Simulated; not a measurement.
# C2H6FN: single points with varied inputs, part 2 of 2

Gaussian basis; the settings change from run to run.

## Step 8: wB97M-V/STO-3G

Contents of in.yaml:

```yaml
crystal:
  periodic: [false, false, false]
  atoms:
    - {symbol: C, position_ang: [-0.750418, 0.926767, 0.243181]}
    - {symbol: N, position_ang: [0.561845, 0.381871, -0.040442]}
    - {symbol: C, position_ang: [0.670006, -1.010672, -0.032150]}
    - {symbol: F, position_ang: [-0.108349, -1.646186, -1.023064]}
    - {symbol: H, position_ang: [-1.509163, 0.666575, -0.504327]}
    - {symbol: H, position_ang: [-1.088755, 0.552942, 1.212991]}
    - {symbol: H, position_ang: [-0.685603, 2.013720, 0.312531]}
    - {symbol: H, position_ang: [0.975017, 0.787953, -0.868128]}
    - {symbol: H, position_ang: [0.316467, -1.410906, 0.921866]}
    - {symbol: H, position_ang: [1.702052, -1.313263, -0.219358]}
basis:
  gaussian: {orbitals: STO-3G}
hamiltonian: {xc: {name: wB97M-V}}
```

Command:

```sh
$ dft run in.yaml --threads 2 --pin off --events-out ev --progress --plain --max-ram 4352MiB
```

What it wrote:

```text
Functional definition: wB97M-V
  name "wB97M-V"
  cite "Mardirossian & Head-Gordon, J. Chem. Phys. 144, 214110 (2016) doi:10.1063/1.4952647"
  cite "Becke, J. Chem. Phys. 107, 8554 (1997) doi:10.1063/1.475007"
  cite "Vydrov & Van Voorhis, J. Chem. Phys. 133, 244103 (2010) doi:10.1063/1.3521275"
  # Of w^i u^j: cxij and so on, Table III.
  parameter omega = 0.3/bohr
  parameter cx = 0.15
  parameter cx01 = 1.007
  parameter cx10 = 0.259
  parameter css00 = 0.443
  parameter css04 = -1.437
  parameter css10 = -4.535
  parameter css20 = -3.390
  parameter css43 = 4.278
  parameter cos00 = 1.000
  parameter cos10 = 1.358
  parameter cos20 = 2.924
  parameter cos21 = -8.812
  parameter cos60 = -1.390
  parameter cos61 = 9.142
  parameter b = 6.0
  parameter c = 0.01
  gx(w, u) = 1 - cx + cx01*u + cx10*w
  gss(w, u) = css00 + css04*u^4 + css10*w + css20*w^2 + css43*w^4*u^3
  gos(w, u) = cos00 + cos10*w + (cos20 + cos21*u)*w^2 + (cos60 + cos61*u)*w^6
  exchange = spin_sum(e_x_unif_sr(omega)*gx(b97_w, b97_u_x)) + cx*exact_x_sr(omega) + exact_x_lr(omega)
  correlation = spin_sum(e_c_pw_mod_same_spin*gss(b97_w, b97_u_same))
      + integral(e_c_pw_mod_opposite_spin*gos(b97_w_opposite, b97_u_opposite)) + vv10(b, c)
372 factors; integrals over basis functions are off by at most 3.1e-5 eV
135 factors; integrals over basis functions are off by at most 1.6e-6 eV
mean field evaluation 1: about -6290.6608 eV, gradient 2.3e1 eV
mean field evaluation 2: about -6292.0185 eV, gradient 1.3e1 eV
mean field evaluation 4: about -6292.4610 eV, gradient 2.9e-1 eV
mean field evaluation 8: about -6292.4128 eV, gradient 2.3e-3 eV
mean field -6292.41283942 eV, -231.2419066982 hartree, gradient 7.0e-5 eV, S^2 0.000000; 0 other end points of the search recorded, 0 dependent functions left out
reference -6292.41286332 eV, -231.2419075762 hartree; 17, 17 occupied and 9, 9 virtual orbitals, 372 factors
Total energy: -6292.41286332 eV, -231.2419075762 hartree
```

Wall time 1.6 s (2 threads of AMD EPYC 7B13, shared host).

## Step 9: HSE06/ANO-RCC-VTZP

Set apart from the defaults: multiplicity 3, relativity set to none, the search for lower states set to off.

in.yaml: that of step 8 with these lines changed.

```diff
@@ -14,3 +14,6 @@
 basis:
-  gaussian: {orbitals: STO-3G}
-hamiltonian: {xc: {name: wB97M-V}}
+  gaussian: {orbitals: ANO-RCC-VTZP}
+magnetization: {spin_polarized: true, initial_magnetization: 2}
+hamiltonian: {xc: {name: HSE06}, pseudopotentials: {relativity: none}}
+scf: {lower_state_search: off}
+output: {forces: true}
```

Same command.

What it wrote:

```text
Functional definition: HSE06
  name "HSE06"
  cite "Heyd, Scuseria & Ernzerhof, J. Chem. Phys. 118, 8207 (2003) doi:10.1063/1.1564060"
  cite "Krukau, Vydrov, Izmaylov & Scuseria, J. Chem. Phys. 125, 224106 (2006) doi:10.1063/1.2404663"
  cite "Heyd & Scuseria, J. Chem. Phys. 120, 7274 (2004) doi:10.1063/1.1668634"
  cite "Ernzerhof & Perdew, J. Chem. Phys. 109, 3313 (1998) doi:10.1063/1.476928"
  cite "Perdew, Burke & Ernzerhof, Phys. Rev. Lett. 77, 3865 (1996) doi:10.1103/PhysRevLett.77.3865"
  parent pbe
  parameter a = 0.25
  parameter omega = 0.11/bohr
  # The whole range is PBE's own exchange, as in plane waves. The composition of these papers is wPBEh.
  exchange = pbe_x - a*pbe_x_sr(omega) + a*exact_x_sr(omega)
  correlation = pbe_c
these checks for a lower state are left out or cut short: stability, starts, cluster_reference, orbital_swaps, neighbouring_geometries, increment
1254 factors; their error is unknown
111 factors; integrals over basis functions are off by at most 8.3e-7 eV
mean field evaluation 1: about -6359.9900 eV, gradient 3.7e1 eV
mean field evaluation 2: about -6357.4261 eV, gradient 4.6e1 eV
mean field evaluation 4: about -6367.7516 eV, gradient 4.1e0 eV
mean field evaluation 8: about -6367.8127 eV, gradient 2.2e-1 eV
mean field evaluation 16: about -6367.8112 eV, gradient 4.1e-4 eV
mean field -6367.81124350 eV, -234.0127469410 hartree, gradient 6.4e-6 eV, S^2 2.005079; 0 other end points of the search recorded, 0 dependent functions left out
the calculation of the forces begins
reference -6367.81130681 eV, -234.0127492679 hartree; 18, 16 occupied and 186, 188 virtual orbitals, 1254 factors
WARN: the results are in doubt because the basis set is contracted for relativity, which is off
Total energy: -6367.81130681 eV, -234.0127492679 hartree
Atom 0 at    -0.750418     0.926767     0.243181 Å, force     0.922796     0.491064     1.839924 eV/Å
Atom 1 at     0.561845     0.381871    -0.040442 Å, force    -4.157372    -0.135208    -0.740035 eV/Å
Atom 2 at     0.670006    -1.010672    -0.032150 Å, force     0.354649    -3.319677     0.618594 eV/Å
Atom 3 at    -0.108349    -1.646186    -1.023064 Å, force     0.498219     1.357195     0.758835 eV/Å
Atom 4 at    -1.509163     0.666575    -0.504327 Å, force     0.332776    -0.277629    -0.536313 eV/Å
Atom 5 at    -1.088755     0.552942     1.212991 Å, force    -0.048905    -0.195291    -0.120610 eV/Å
Atom 6 at    -0.685603     2.013720     0.312531 Å, force     0.149100     0.213907    -0.373080 eV/Å
Atom 7 at     0.975017     0.787953    -0.868128 Å, force     1.688838     1.517169    -1.290969 eV/Å
Atom 8 at     0.316467    -1.410906     0.921866 Å, force     0.117936     0.129659    -0.068511 eV/Å
Atom 9 at     1.702052    -1.313263    -0.219358 Å, force     0.141964     0.218811    -0.087837 eV/Å
Dipole moment:    -0.657535    -0.502792     0.877776 e Å
In doubt: the basis set is contracted for relativity, which is off
Checks for a lower state left out: stability, starts, cluster_reference, orbital_swaps, neighbouring_geometries, increment
```

Run time: 9.5 s. Hardware: 2 threads of AMD EPYC 7B13, shared host; peak memory 0.67 GiB.

Largest force 4.225 eV/Å, dipole 5.80 D, ⟨S²⟩ 2.005. The log holds a warning on this run.

## Step 10: RPA/aug-cc-pVTZ

This run has the search for lower states set to light.

in.yaml: that of step 9 with these lines changed.

```diff
@@ -14,6 +14,5 @@
 basis:
-  gaussian: {orbitals: ANO-RCC-VTZP}
-magnetization: {spin_polarized: true, initial_magnetization: 2}
-hamiltonian: {xc: {name: HSE06}, pseudopotentials: {relativity: none}}
-scf: {lower_state_search: off}
-output: {forces: true}
+  gaussian: {orbitals: aug-cc-pVTZ}
+hamiltonian: {xc: {name: HF}}
+correlation: {method: rpa}
+scf: {lower_state_search: light}
```

The command is unchanged.

What it wrote:

```text
Functional definition: HF
  name "HF"
  cite "Fock, Z. Phys. 61, 126 (1930) doi:10.1007/BF01340294"
  parent pbe
  exchange = exact_x
  correlation = 0
1840 factors; integrals over basis functions are off by at most 1.2e-3 eV
mean field evaluation 1: about -6342.5686 eV, gradient 3.6e1 eV
mean field evaluation 2: about -6342.6524 eV, gradient 3.6e1 eV
mean field evaluation 4: about -6345.6136 eV, gradient 3.7e0 eV
mean field evaluation 8: about -6345.6573 eV, gradient 2.3e-1 eV
mean field -6345.65751064 eV, -233.1986122750 hartree, gradient 1.4e-6 eV, S^2 0.000000; 0 other end points of the search recorded, 0 dependent functions left out
4 core orbitals not correlated: weight in the atoms' cores, before any rotation towards them, 1.000 or more for the frozen orbitals, at most 0.000 for the correlated occupied ones
reference -6345.65751064 eV, -233.1986122750 hartree; 13, 13 occupied and 305, 305 virtual orbitals, 1840 factors
Total energy: -6372.88717156 eV, -234.1992838569 hartree
```

Wall time 11 s (2 threads of AMD EPYC 7B13, shared host); peak memory 1.2 GiB.

## Step 11: The runs in one table

| level | charge | multiplicity | geometry | functions | energy (eV) | time |
| --- | --- | --- | --- | --- | --- | --- |
| revPBE0/pcseg-2 | 0 | 1 | shaken | 204 | -6377.152 | 2.9 s |
| LC-wPBE/def2-SVPD | 0 | 1 | shaken | 131 | -6370.323 | 2.2 s |
| rPW86-PBE/cc-pVTZ | 0 | 1 | scaled, point charge | 204 | -6387.861 | 30 s |
| CCSD/cc-pVTZ-DK | 0 | 1 | relaxed | 204 | -6374.111 | 41 s |
| wPBEh/6-31G* | 0 | 1 | shaken | 72 | -6367.251 | 1.4 s |
| B3LYP/aug-pcseg-2 | 0 | 1 | relaxed | 322 | -6381.788 | 52 s |
| wB97M-V/STO-3G | 0 | 1 | relaxed | 26 | -6292.413 | 1.6 s |
| HSE06/ANO-RCC-VTZP | 0 | 3 | relaxed | 204 | -6367.811 | 9.5 s |
| RPA/aug-cc-pVTZ | 0 | 1 | relaxed | 322 | -6372.887 | 11 s |

## Step 12: Outcome

This closing draws on all 2 parts.

| quantity | value |
| --- | --- |
| runs | 9 |
| quickest | wPBEh/6-31G*, 1.4 s |
| slowest | B3LYP/aug-pcseg-2, 52 s |
| spread of total energies, same state and geometry | 89.4 eV |

In words: B3LYP/aug-pcseg-2 took 37 times as long as wPBEh/6-31G*. The jobs differ in tasks and options as well as level. The totals spread over 89 eV; they can't be compared across methods or bases. At the PBE0-D4/def2-TZVP geometry and in the same state, runs without warnings or point charges leave forces up to 0.59 eV/Å (B3LYP/aug-pcseg-2), against 24.1 eV/Å where the atoms were moved.
